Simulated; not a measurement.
# Work function of some bcc solids

Method: PBE (PAW). References are measured values at room or unstated temperature, uncorrected, so that the deviations hold thermal and zero-point effects besides the level's error.

Values in eV.

```
solid         reference   PBE  deviation (eV)
------------  ---------  ----  --------------
bcc Mo (211)      4.36†  4.09           -0.27
bcc Ta (211)      4.45†  3.97           -0.48
bcc W (111)       4.47†  4.16           -0.31
bcc W (210)       4.38†  4.29          -0.090
bcc Mo (111)      4.52†  3.97           -0.55
bcc Mo (110)      4.95†  4.54           -0.41
bcc W (310)       4.32†  4.08           -0.24
bcc Fe (111)      4.81†  3.95           -0.86
bcc W (110)       5.25†  4.80           -0.45
bcc W (100)       4.65†     ?               ?
bcc Mo (100)      4.45†  3.85           -0.60
bcc Fe (110)      5.12†  4.79           -0.33
bcc Fe (100)      4.75†  3.91           -0.84
```

Estimate the withheld PBE value.

The deviations of the other rows run from -0.86 eV to -0.090 eV, with a median of -0.43 eV; carried to the reference 4.65 it gives 4.22 eV. The run gives 4.10 eV (-0.55 eV); the row was picked among those where that median comes within half of the row's own deviation. Over these 13 values the mean deviation is -0.46 eV, the mean absolute deviation 0.46 eV (median 0.45 eV), and the worst case bcc Fe (111) at -0.86 eV (its reference is marked and can be at fault); the value is too low in 13 of 13 cases.

Spin–orbit coupling is left out, also for the solids with elements from indium on (bcc Ta, bcc W); its size isn't shown.

† marks references with one source in our tables, § those from which another value on file, of any temperature, differs by over 15 %.

Differences are worked out from the printed values.

Each level is taken at its own relaxed cell. The surfaces are relaxed slabs held to the unreconstructed 1×1 cell, though clean W (100) and Mo (100) reconstruct on cooling. The program's density-functional and Hartree–Fock values are scalar-relativistic unless marked +SOC, with PAW data made under PBE.

Not in this set, of the bcc solids with a reference value in our tables and a result at some level: 5 for a run that failed a test (PBE) (bcc Nb, bcc Nb, bcc Nb, bcc Ta, bcc W). These can be a level's worst cases. Values held back for tests aren't counted. Layered and molecular crystals are counted apart. The metals Ce to Yb are counted apart.

References as tabulated in Tran et al. (2019), arXiv:1902.07811.
